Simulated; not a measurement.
A calculation on 1T (CdI2-type) HfSe2 returned lattice constant a 3.773 Å, lattice parameter c 6.462 Å, formation enthalpy -1.606 eV/atom.

For reference: lattice constant a 3.748 Å (measured, temperature not stated, not corrected to a static lattice; as tabulated in Björkman (2014), arXiv:1406.2436); lattice parameter c 6.153 Å (measured, temperature not stated, zero-point anharmonic expansion removed (computed with revB86b-DF2); no thermal correction; as tabulated in Björkman (2014), arXiv:1406.2436).

### Question
Which level of theory produced these numbers?
A. r²SCAN+rVV10
B. PBE
C. PBEsol
D. r²SCANh

### Answer
D, r²SCANh

The others give: PBE 3.773 Å, 7.023 Å, -1.341 eV/atom; PBEsol 3.704 Å, 6.204 Å, -1.322 eV/atom; r²SCAN+rVV10 3.751 Å, 6.207 Å, -1.546 eV/atom.

Unless a cell is named, each level is at its own relaxed cell (PBE 28.86, PBEsol 24.57, r²SCAN+rVV10 25.22, r²SCANh 26.56 Å³/atom).

Caveats: an element that serves as reference has a cell well above its measured volume (PBE); for a layered or molecular solid the relaxed cell lies over 5 % above the published volume, where the minimum can be shallow (PBE, r²SCANh); the cell comes from a level without a dispersion term, which matters for the spacing of layers, chains or molecules (PBE, PBEsol, r²SCANh). The program's density-functional and Hartree–Fock values are scalar-relativistic unless marked +SOC, with PAW data made under PBE.
